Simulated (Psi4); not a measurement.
# CO (carbon monoxide) at r2SCAN/aug-cc-pVTZ

Aim: the energy change on altering one bond length of CO (carbon monoxide) at r2SCAN/aug-cc-pVTZ, from 2 runs. 

Program for the calculation: Psi4 1.11.

2 further runs of the same task are left out: 2 set aside as unsound or not needed.

**Experimental background.**

NIST CCCBDB quotes, for the gas: dipole moment 0.11 D.

The results are compared with them further down.

**1. Starting point**

The species is CO (2 atoms), meant as a singlet with charge 0. SMILES: `[C-]#[O+]`. Geometry: relaxed at PBE0-D4/def2-TZVP.

Bond lengths: C1–O2 1.123 Å.

**2. The energy at r2SCAN/aug-cc-pVTZ**

co.xyz reads:

```xyz
2
CO
C      0.479900    -0.155100     0.247200
O     -0.479900     0.155100    -0.247200
```

co.py reads:

```python
import psi4

psi4.set_memory(1600000000)
psi4.set_num_threads(1)
psi4.core.set_output_file('run.log', False)

with open('co.xyz') as f:
    atoms = ''.join(f.readlines()[2:])
m = psi4.geometry('0 1\n' + atoms + 'symmetry c1')

options = {'basis': 'aug-cc-pVTZ', 'puream': True, 'e_convergence': 1e-09, 'd_convergence': 1e-08, 'scf_type': 'pk', 'dft_radial_points': 99, 'dft_spherical_points': 590}
psi4.set_options(options)

energy_value, wavefunction = psi4.energy("R2SCAN", molecule=m, return_wfn=True)
psi4.oeprop(wavefunction, "LOWDIN_CHARGES", "MULLIKEN_CHARGES", "DIPOLE", title="R2SCAN")
print(f'total energy {energy_value:.8f} hartree = {energy_value * 27.211386:.5f} eV')
```

On the command line:

```
python co.py
```

run.log:

```text
[...]
  Running in c1 symmetry.
[...]
  Nuclear repulsion =   22.611783293223233
[...]
  Multiplicity = 1
[...]
  Nalpha       = 7
  Nbeta        = 7
[...]
    Number of basis functions: 92
[...]
   @RKS iter   1:  -113.22143055514339   -4.08597e-01   5.12216e-03 ADIIS/DIIS
[...]
   @RKS iter   9:  -113.29518994399682   -9.99023e-12   2.29875e-09 DIIS
[...]
    Orbital Energies [Eh]
    ---------------------
    Doubly Occupied:
       1A    -19.065842     2A    -10.152441     3A     -1.134173
       4A     -0.543961     5A     -0.450916     6A     -0.450916
       7A     -0.347749
[...]
  @RKS Final Energy:  -113.29518994399682
   => Energetics <=
    Nuclear Repulsion Energy =             22.6117832932232332
    One-Electron Energy =                -198.5250723923062992
    Two-Electron Energy =                  76.4538582865235128
    DFT Exchange-Correlation Energy =     -13.8357591314372605
    Empirical Dispersion Energy =           0.0000000000000000
    VV10 Nonlocal Energy =                  0.0000000000000000
    Total Energy =                       -113.2951899439968173
[...]
 Multipole Moments:
 ------------------------------------------------------------------------------------
     Multipole            Electronic (a.u.)      Nuclear  (a.u.)        Total (a.u.)
 ------------------------------------------------------------------------------------
 L = 1.  Multiply by 2.5417464519 to convert [e a0] to [Debye]
 Dipole X            :         -0.0000000            0.0000000           -0.0000000
 Dipole Y            :          0.0000000            0.0000000            0.0000000
 Dipole Z            :         -0.0700966           -0.0023137           -0.0724103
 Magnitude           :                                                    0.0724103
[...]
  Mulliken Charges: (a.u.)
   Center  Symbol    Alpha    Beta     Spin     Total
       1     C     2.95126  2.95126  0.00000  0.09748
       2     O     4.04874  4.04874  0.00000 -0.09748
   Total alpha =  7.00000, Total beta =  7.00000, Total charge = -0.00000
  Lowdin Charges: (a.u.)
   Center  Symbol    Alpha    Beta     Spin     Total
       1     C     3.09025  3.09025  0.00000 -0.18050
       2     O     3.90975  3.90975  0.00000  0.18050
  Total alpha =  7.00000, Total beta =  7.00000, Total charge = -0.00000
```

The script printed:

```text
total energy -113.29518994 hartree = -3082.91915 eV
```

It took 16 s on 1 thread of Intel Xeon Platinum 8259CL at 2.50GHz (Skylake/Cascade Lake), shared host; peak memory 0.74 GiB.

**3. The distorted shape: energy and forces at r2SCAN/aug-cc-pVTZ**

job.in reads:

```
memory 1.6 GB

molecule m {
  C      1.247744    -0.403261     0.642722
  O     -0.479900     0.155100    -0.247200
  symmetry c1
}

set basis aug-cc-pVTZ
set puream true
set e_convergence 1e-09
set d_convergence 1e-08
set scf_type pk
set dft_radial_points 99
set dft_spherical_points 590

e_tot, wfn = gradient("r2scan", return_wfn=True)
```

On the command line:

```
psi4 -n 1 job.in job.out
```

job.out:

```text
[...]
  Running in c1 symmetry.
[...]
  Nuclear repulsion =   12.562073412143780
[...]
  Multiplicity = 1
[...]
  Nalpha       = 7
  Nbeta        = 7
[...]
    Number of basis functions: 92
[...]
   @RKS iter   1:  -112.28727317153297   -1.40105e-01   1.19399e-02 DIIS/ADIIS
[...]
   @RKS iter  15:  -112.94249592436240   -5.97993e-11   1.09262e-09 DIIS
[...]
    Orbital Energies [Eh]
    ---------------------
    Doubly Occupied:
       1A    -19.044880     2A    -10.302812     3A     -0.874816
       4A     -0.587797     5A     -0.331048     6A     -0.296052
       7A     -0.296052
[...]
  @RKS Final Energy:  -112.94249592436240
   => Energetics <=
    Nuclear Repulsion Energy =             12.5620734121437803
    One-Electron Energy =                -178.8120728587709323
    Two-Electron Energy =                  66.7150213955503517
    DFT Exchange-Correlation Energy =     -13.4075178732856042
    Empirical Dispersion Energy =           0.0000000000000000
    VV10 Nonlocal Energy =                  0.0000000000000000
    Total Energy =                       -112.9424959243624045
[...]
 Multipole Moments:
 ------------------------------------------------------------------------------------
     Multipole            Electronic (a.u.)      Nuclear  (a.u.)        Total (a.u.)
 ------------------------------------------------------------------------------------
 L = 1.  Multiply by 2.5417464519 to convert [e a0] to [Debye]
 Dipole X            :          0.0000000           -0.0000000            0.0000000
 Dipole Y            :          0.0000000            0.0000000            0.0000000
 Dipole Z            :          0.9838007           -0.0041646            0.9796361
 Magnitude           :                                                    0.9796361
[...]
  -Total Gradient:
     Atom            X                  Y                   Z
    ------   -----------------  -----------------  -----------------
       1       -0.000000000000    -0.000000000000     0.162166111019
       2       -0.000000000000     0.000000000000    -0.162123271475
[...]
```

It took 28 s on 1 thread of Intel Xeon Platinum 8259CL at 2.50GHz (Skylake/Cascade Lake), shared host; peak memory 0.72 GiB.

**4. Summary of results**

Level: r2SCAN/aug-cc-pVTZ.

| quantity | value |
| --- | --- |
| first shape: total energy | -113.29519 Eh |
| first shape: dipole moment | 0.18 D |
| first shape: HOMO energy | -9.46 eV |
| first shape: LUMO energy | -1.63 eV |
| first shape: HOMO–LUMO gap | 7.83 eV |
| distorted shape: total energy | -112.94250 Eh |
| distorted shape: dipole moment | 2.49 D |
| distorted shape: HOMO energy | -8.06 eV |
| distorted shape: LUMO energy | -6.24 eV |
| distorted shape: HOMO–LUMO gap | 1.81 eV |
| distorted shape: largest force on an atom | 8.339 eV/Å |
| energy change with the C1–O2 bond stretched from 1.123 to 2.022 Å | 9.597 eV |

**Reading.** With the C1–O2 bond stretched from 1.123 to 2.022 Å the energy rises by 9.60 eV (221 kcal/mol). The first shape isn't relaxed at this level, so the change isn't measured from a minimum. A restricted reference can't describe the breaking bond well at this length. The measured dipole moment is 0.11 D (NIST CCCBDB); the computed value is 0.07 D (67 %) too high.
